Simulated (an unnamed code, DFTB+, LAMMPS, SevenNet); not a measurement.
## Lattice constant a of fcc Pd: levels of theory against measurement

Reference value: 3.876 Å (measured, static lattice: zero-point anharmonic expansion removed; as tabulated in Mejia-Rodriguez and Trickey (2018), arXiv:1807.09216).

```json
[
 {"level (code)": "Lennard-Jones uff-vdw (LAMMPS)", "value (Å)": "3.984", "error (%)": "+2.79"},
 {"level (code)": "GFN1-xTB as cut by DFTB+", "value (Å)": "3.992", "error (%)": "+2.99"},
 {"level (code)": "SevenNet-l3i5", "value (Å)": "3.955", "error (%)": "+2.04"},
 {"level (code)": "LDA (unnamed code)", "value (Å)": "3.840", "error (%)": "-0.93"},
 {"level (code)": "BLYP (unnamed code)", "value (Å)": "4.027", "error (%)": "+3.90"},
 {"level (code)": "PBE (unnamed code)", "value (Å)": "3.943", "error (%)": "+1.73"},
 {"level (code)": "PBE-D3(BJ) (unnamed code)", "value (Å)": "3.890", "error (%)": "+0.36"},
 {"level (code)": "PBE-D4 (unnamed code)", "value (Å)": "3.907", "error (%)": "+0.80"},
 {"level (code)": "rVV10 (unnamed code)", "value (Å)": "3.976", "error (%)": "+2.58"},
 {"level (code)": "r²SCAN (unnamed code)", "value (Å)": "3.908", "error (%)": "+0.83"},
 {"level (code)": "r²SCAN0 (unnamed code)", "value (Å)": "3.895", "error (%)": "+0.49"},
 {"level (code)": "Hartree–Fock (unnamed code)", "value (Å)": "4.878", "error (%)": "+26"}
]
```

Leaving aside Lennard-Jones uff-vdw (doubt noted below): Closest of the ranked levels: PBE-D3(BJ) (+0.36 %). Farthest off among them: Hartree–Fock (+26 %).

The crystal itself was run without spin with LDA, BLYP, PBE, PBE-D3(BJ), PBE-D4, rVV10, r²SCAN, r²SCAN0, Hartree–Fock; a magnetic state was not tried in these runs. Lennard-Jones uff-vdw: this is a force field's van der Waals term alone, without bonds or charges. GFN1-xTB as cut by DFTB+: the method was fitted mainly to molecules. GFN1-xTB as cut by DFTB+: codes differ in how they cut the long-range tail of xTB's charge interaction in a crystal, so the value belongs to this code. BLYP, Hartree–Fock: the cell's volume is over a tenth larger than the measured one, in the same fcc structure: the level's own overestimate first of all, though another electronic state is possible. Hartree–Fock's value is rough, since the crystal is very soft there: fits of the energy and of the pressure give 29.0 and 28.2 Å³/atom. Cutoffs and k meshes differ between the levels. The unnamed code's density-functional and Hartree–Fock values are scalar-relativistic unless marked +SOC, with PAW data made under PBE.

Machine-learned potentials (SevenNet-l3i5) are trained on DFT data: a solid inside that data is no test of them.

Differences are worked out from the printed values.

The unnamed code is an electronic-structure program.
